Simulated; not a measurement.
AlNi (CsCl type, space group No. 221), LDA (plane waves, PAW), all energies at zero smearing, with the estimated change up to a 700 eV cutoff added, with one set of potentials and settings (totals compare only within such a set). Cell of 2 atoms (1 Al, 1 Ni): -6287.666 eV.

| element | reference phase | E (eV/atom) |
|---|---|---|
| Al | Fm-3m, 1 atoms in the cell | -512.8755 |
| Ni | Fm-3m, 1 atoms in the cell, spin-polarised | -5773.3813 |

Formation energy per atom, worked out: (-6287.666 − 1×(-512.8755) − 1×(-5773.3813))/2 = -0.704 eV/atom (-68 kJ per mol of atoms), at 0 K, without zero-point energy or fitted corrections.

Measured, for comparison: ΔH_f (eV/atom) -0.64 [room temperature; 298 K; as given in Amanda Wang, Ryan Kingsbury, Matthew McDermott et al., Scientific Reports (2021), doi:10.1038/s41598-021-94550-5] against -0.70. The calculation is for a static lattice.

Space group Pm-3m (CsCl type). Symmetry was held in the LDA relaxation; of distortions, only those at the zone centre were tested. No spin polarisation was allowed. The references are the lowest solids computed at this level, not always the standard phases.

Potentials: the later of the program's two PAW sets.
